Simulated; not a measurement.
With PBE in a plane-wave PAW code, Ta2C in the trigonal phase (P-3m1; Ta on 2d, C on 1a) relaxes to a = 3.121 Å, c = 4.962 Å. C has 6 nearest neighbours from 2.20 Å (octahedral). Its formation energy from the elements is -60 kJ/mol of atoms, with no fitted shifts.

Electronic character: metallic (no gap).

The bulk modulus is 257 GPa.

Measured, for comparison: ΔH_f (eV/atom) -0.72 [room temperature; 298 K; as given in Amanda Wang, Ryan Kingsbury, Matthew McDermott et al., Scientific Reports (2021), doi:10.1038/s41598-021-94550-5] against -0.62. The calculation is for a static lattice.

The workflow started from an entry of the Crystallography Open Database (COD, 293 K). Whether it is the stable phase at ambient conditions was not checked. Symmetry was held in the PBE relaxation; its stability against distortions is not shown here. The run is not spin-polarised. The references are the lowest solids computed at this level, not always the standard phases. Spin–orbit coupling is left out wherever it is not named.

Potentials: the later of the program's two PAW sets.
